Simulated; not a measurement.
## Computed properties of Au

Au:
```
CELL_PARAMETERS angstrom
      0.00000     2.02316     2.02316
      2.02316     0.00000     2.02316
      2.02316     2.02316     0.00000
ATOMIC_POSITIONS crystal
  Au 0.00000 0.00000 0.00000
```

Space group Fm-3m (No. 225), fcc (Cu type); conventional cell a = b = c = 4.0463 Å, α = β = γ = 90.00°.

Method: plane-wave PAW LDA. The cell and atoms are relaxed at this level. Other levels are named where they apply.

**Cell and energy**

```json
{
 "volume_per_atom": "16.56 Å³",
 "density": "19.75 g/cm³"
}
```

**Electronic structure**

```json
{
 "electronic_character": "metallic (no gap)",
 "Density of states at the Fermi level": "0.28 states/eV per atom (mean over ±0.08 eV)"
}
```

Measured values beside these (the calculation is for a static lattice, so differences also hold thermal and zero-point effects unless the basis says static lattice):

| quantity | measured | LDA | basis and source |
|---|---|---|---|
| a (Å) | 4.062 | 4.046 | static lattice; 0 K; static lattice: zero-point anharmonic expansion removed; as given in Daniel Mejia-Rodriguez, S. B. Trickey, Physical review. B. (2018), arXiv:1807.09216 |

The LDA relaxation kept the symmetry of its start. Scalar-relativistic: spin–orbit coupling is off unless named, which matters more the heavier the elements.

Potentials: the later of the program's two PAW sets.
